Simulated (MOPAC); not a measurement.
# PM6-DH+ run of C2H2 (acetylene)

Aim: a geometry optimisation of C2H2 (acetylene). 

Program for the calculation: MOPAC 23.2.5.

7 further runs of the same task are left out: 1 that didn't finish, 6 set aside as unsound or not needed.

**Experimental background.**

Active Thermochemical Tables quotes, for the gas at 298.15 K: heat of formation 54.6 kcal/mol.

The runs below are set against these values where they give the same quantity.

**1. Starting point**

The species is C2H2 (4 atoms), meant as a singlet with charge 0. As SMILES, `C#C`. All atoms were displaced at random from a relaxed shape. The run starts from this shape.

Bond lengths: C1–C2 1.178 Å, C1–H3 1.070 Å, C2–H4 1.082 Å. Angles: C1–C2–H4 179.5°, C2–C1–H3 178.6°.

**2. A geometry optimisation at PM6-DH+**

run.mop reads:

```
PM6-DH+ GNORM=0.01 GRADIENTS DISP BONDS CYCLES=300 AUX(PRECISION=9) THREADS=1
PM6-DH+ optimise

C      0.159393    -0.529314     0.203802
C     -0.151895     0.529393    -0.207719
H      0.425180    -1.501853     0.561000
H     -0.443819     1.503400    -0.577923
```

Command:

```
$ mopac run.mop
```

run.out:

```text
MOPAC v23.2.5
PM6-DH+ CALCULATION RESULTS
[...]
 *  GNORM      - EXIT WHEN GRADIENT NORM DROPS BELOW 0.010
[...]
           Empirical Formula: C2 H2  =     4 atoms
      MOLECULAR POINT GROUP   :   D2h
[...]
 CYCLE:     1 TIME:   0.000 TIME LEFT:  2.00D  GRAD.:   139.862 HEAT:  58.66716
[...]
 CYCLE:    36 TIME:   0.000 TIME LEFT:  2.00D  GRAD.:     0.048 HEAT:  56.72835
[...]
     SCF FIELD WAS ACHIEVED
[...]
     *    WARNING - An energy term is incorrect or missing!
     *    FINAL HEAT OF FORMATION     =     56.72835 KCAL/MOL
     *    SUM OF CONTRIBUTIONS TO HoF =     44.72835 KCAL/MOL
     *                     DIFFERENCE =     12.00000 KCAL/MOL
          TOTAL ENERGY            =       -270.29642 EV
          ELECTRONIC ENERGY       =       -566.41119 EV
          CORE-CORE REPULSION     =        296.11477 EV
          COSMO AREA              =         66.87 SQUARE ANGSTROMS
          COSMO VOLUME            =         49.31 CUBIC ANGSTROMS
          GRADIENT NORM           =          0.04757          =       0.02378 PER ATOM
          IONIZATION POTENTIAL    =         11.587990 EV
          HOMO LUMO ENERGIES (EV) =        -11.588  1.636
          NO. OF FILLED LEVELS    =          5
          MOLECULAR WEIGHT        =         26.0378         POINT GROUP:  D*h
[...]
                             CARTESIAN COORDINATES
   1    C        0.158634398    -0.541905259     0.203730684
   2    C       -0.156896824     0.542370084    -0.210528031
   3    H        0.429280068    -1.474228843     0.559499112
   4    H       -0.428033619     1.474443943    -0.566478920
           Empirical Formula: C2 H2  =     4 atoms
      MOLECULAR POINT GROUP   :   D*h
[...]
              NET ATOMIC CHARGES AND DIPOLE CONTRIBUTIONS
  ATOM NO.   TYPE          CHARGE      No. of ELECS.   s-Pop       p-Pop
    1          C          -0.191827        4.1918     1.15420     3.03762
    2          C          -0.191824        4.1918     1.15420     3.03763
    3          H           0.191829        0.8082     0.80817
    4          H           0.191822        0.8082     0.80818
 DIPOLE           X         Y         Z       TOTAL
 POINT-CHG.    -0.000    -0.000    -0.000     0.001
 HYBRID        -0.000    -0.000    -0.000     0.000
 SUM           -0.000    -0.000    -0.000     0.001
[...]
 * JOB ENDED NORMALLY *
[...]
```

Run time: 0.08 s. Hardware: 1 thread of Arm Neoverse N1, shared host.

The path in brief:

```csv
step,energy from the first frame kept (eV),largest force (eV/Å)
0,0.0000,4.3143
2,-0.0550,0.8728
4,-0.0665,1.1688
6,-0.0756,0.7323
8,-0.0819,0.1902
10,-0.0840,0.0256
12,-0.0839,0.0432
14,-0.0837,0.0685
16,-0.0840,0.0514
18,-0.0838,0.0955
20,-0.0839,0.0590
22,-0.0841,0.0070
24,-0.0841,0.0012
26,-0.0841,0.0019
28,-0.0841,0.0012
30,-0.0841,0.0012
32,-0.0841,0.0012
34,-0.0841,0.0015
35,-0.0841,0.0013
```

After the run. Bond lengths: C1–C2 1.203 Å, C1–H3 1.034 Å, C2–H4 1.034 Å. Angles: C1–C2–H4 180.0°, C2–C1–H3 180.0°.

**3. Results**

Level: PM6-DH+.

| quantity | value |
| --- | --- |
| total energy at the end | -9.93321 Eh |
| dipole moment | 0.00 D |
| HOMO energy | -11.59 eV |
| LUMO energy | 1.64 eV |
| HOMO–LUMO gap | 13.22 eV |
| dispersion energy | -0.07 kJ/mol |
| heat of formation | 56.7 kcal/mol |

In words: At the final geometry: Bond lengths: C1–C2 1.203 Å, C1–H3 1.034 Å, C2–H4 1.034 Å. Angles: C1–C2–H4 180.0°, C2–C1–H3 180.0°. The optimisation took 35 steps and changed the energy by -0.084 eV. The measured heat of formation at 298 K is 54.6 kcal/mol (Active Thermochemical Tables); the method is off by +2.2 kcal/mol.
